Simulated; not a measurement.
InSb (zinc blende, F-43m) is relaxed with the unnamed program at the PBE level (PAW). What lattice parameters of the conventional cell result?

a = 6.635 Å.

Is it a metal or does it have a gap at this level?

No gap at this level.

Measured, for comparison: gap (eV) 0.26 [E0, Γ; static lattice; as given in arXiv:2302.06325] against 0.00 (no spin–orbit coupling); a (Å) 6.468 [static lattice; 0 K; as given in Daniel Mejia-Rodriguez, S. B. Trickey, Physical review. B. (2018), arXiv:1807.09216] against 6.635. The calculation is for a static lattice.

Symmetry was held in the PBE relaxation. Spin–orbit coupling is left out wherever it is not named.

Potentials: the later of the program's two PAW sets.
